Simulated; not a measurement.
TiFe (CsCl type, Pm-3m), PBEsol in a plane-wave PAW code, all energies at zero smearing, with the estimated change up to a 700 eV cutoff added, with one set of potentials and settings (totals compare only within such a set). Cell of 2 atoms (1 Ti, 1 Fe): -6923.700 eV.

| element | reference phase | E (eV/atom) |
|---|---|---|
| Ti | P6/mmm, 3 atoms in the cell | -2473.9117 |
| Fe | Im-3m, 1 atoms in the cell, spin-polarised | -4448.8520 |

Formation energy per atom, worked out: (-6923.700 − 1×(-2473.9117) − 1×(-4448.8520))/2 = -0.468 eV/atom (-45 kJ per mol of atoms), at 0 K, without zero-point energy or fitted corrections.

Measured, for comparison: ΔH_f (eV/atom) -0.23 [room temperature; 298 K; as given in Amanda Wang, Ryan Kingsbury, Matthew McDermott et al., Scientific Reports (2021), doi:10.1038/s41598-021-94550-5] against -0.47. The calculation is for a static lattice.

The first step of the workflow began from a Materials Project structure, measured or hypothetical; the Crystallography Open Database files this formula in space group No. 221, but the cells were not matched. Whether it is the stable phase at ambient conditions was not checked. The cell was relaxed with PBEsol under the symmetry of its start; of distortions, only those at the zone centre were tested. The run is not spin-polarised. The references are the lowest solids computed at this level, not always the standard phases.

Potentials: the later of the program's two PAW sets.
